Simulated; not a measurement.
Task: Cs (bcc (W type), space group No. 229) is relaxed with DFT-r²SCAN with PAW potentials. What lattice parameters of the conventional cell result?

Result: a = 6.268 Å.

Measured, for comparison: a (Å) 6.039 [static lattice; 0 K; as given in Gábor I. Csonka, John P. Perdew, Adrienn Ruzsinszky et al., Physical Review B (2009), arXiv:0903.4037] against 6.268. The calculation is for a static lattice.

Space group Im-3m (bcc (W type)). The r²SCAN relaxation kept the symmetry of its start; phonons on a q-mesh show no instability. Spin–orbit coupling is left out wherever it is not named.

Potentials: the later of the program's two PAW sets.
